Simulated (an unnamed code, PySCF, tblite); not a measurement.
## Zinc-blende CdS (metastable phase), cohesive energy

Reference value: 2.87 eV/atom (measured, zero-point energy (9/8 kB θD) added and atomic spin-orbit splittings removed, spin-orbit-averaged atoms; as tabulated in Albrecht et al. (1997), arXiv:cond-mat/9706128).

### Question
What do GFN1-xTB, PBE, PBEsol-D3(BJ), PBE0-D3(BJ), Hartree–Fock give, and how far is each from the reference?

### Answer

```
level (code)            value (eV/atom)  cell (Å³/atom)  error (eV/atom)
----------------------  ---------------  --------------  ---------------
GFN1-xTB (tblite)                  2.64           27.24            -0.23
PBE (PySCF)                 2.50 ± 0.04           26.21            -0.37
PBEsol-D3(BJ) (unnamed code)             3.20           24.00            +0.33
PBE0-D3(BJ) (unnamed code)               2.96           24.50            +0.09
Hartree–Fock (PySCF)         1.86 ± 0.1           27.17            -1.01
```

Leaving aside GFN1-xTB (doubt noted below): Of the ranked levels PBE0-D3(BJ) (+0.09 eV/atom) comes nearest. Among them Hartree–Fock (-1.01 eV/atom) misses by most. Of the ranked levels only PBE0-D3(BJ) lands within 0.2 eV/atom.

Free atoms are spin-polarised, in the lowest state found; at levels without +SOC their spin–orbit coupling is left out.  A ± on a computed value is a rough bar: the spread of its extrapolation, a floor set from checks against published values, or a statistical error. GFN1-xTB: the free atoms are run in the same model without spin. GFN1-xTB: the method was fitted mainly to molecules. GFN1-xTB: the run uses a supercell at the zone centre in place of a k mesh. Each level is taken at its own relaxed cell. Cutoffs and k meshes differ between the levels. The unnamed code's density-functional and Hartree–Fock values are scalar-relativistic unless marked +SOC, with PAW data made under PBE.

Differences are worked out from the printed values.

The unnamed code is a quantum-chemistry and plane-wave program.
